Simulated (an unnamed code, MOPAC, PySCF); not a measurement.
Process, species as SMILES: CS (CH4S) [methanethiol] → C[S] (CH3S) + H atom (the H-S bond breaks)

Wanted: bond dissociation energy (enthalpy at 298 K), in kcal/mol. Set-up: open shells spin-unrestricted; LANL2DZ with its own core potentials from Na on; non-relativistic; no spin-orbit coupling; no dispersion term unless named. First-principles rows: single points at B3LYP-D3(BJ) geometries (unnamed code), with unscaled harmonic terms from B3LYP/6-31G* at its own minima. Semi-empirical rows: MOPAC heats of formation at their own minima for 298 K.

```json
[
 {"species": "CS (CH4S)", "coefficient": "-1", "E at B3LYP/LANL2DZ (unnamed code), Eh": "-50.59750", "E at M06-2X/def2-TZVPD (PySCF), Eh": "-438.68344", "H(298 K) - E, kcal/mol": "31.95", "heat of formation at PM3 (MOPAC), kcal/mol": "-5.54"},
 {"species": "C[S] (CH3S)", "coefficient": "+1", "E at B3LYP/LANL2DZ (unnamed code), Eh": "-49.97129", "E at M06-2X/def2-TZVPD (PySCF), Eh": "-438.04129", "H(298 K) - E, kcal/mol": "25.09", "heat of formation at PM3 (MOPAC), kcal/mol": "27.09"},
 {"species": "H atom", "coefficient": "+1", "E at B3LYP/LANL2DZ (unnamed code), Eh": "-0.49891", "E at M06-2X/def2-TZVPD (PySCF), Eh": "-0.49815", "H(298 K) - E, kcal/mol": "1.48", "heat of formation at PM3 (MOPAC), kcal/mol": "52.10"}
]
```

Measured values: Active Thermochemical Tables 1.112 (ions: stationary electron), as tabulated in the package chemicals; G2/97 table in ASE (Curtiss et al.); they hold spin-orbit and core effects, anharmonicity.  Value to compare with, the measured value: 87.4 kcal/mol. 1 Eh = 627.5095 kcal/mol.

Compute it at each level from the table, and compare with the measured value.


- B3LYP/LANL2DZ: the sum of coefficient times E is 0.12730 Eh, or 79.88 kcal/mol; the thermal terms add -5.38. Result: 74.5 kcal/mol. Its error against the measured value is -12.9 kcal/mol.
- M06-2X/def2-TZVPD: the sum of coefficient times E is 0.14400 Eh, or 90.36 kcal/mol; the thermal terms add -5.38. Result: 85.0 kcal/mol. Its error against the measured value is -2.4 kcal/mol.
- PM3: the sum of coefficient times heat of formation is 84.73 kcal/mol; it needs no thermal term. Its error against the measured value is -2.7 kcal/mol.
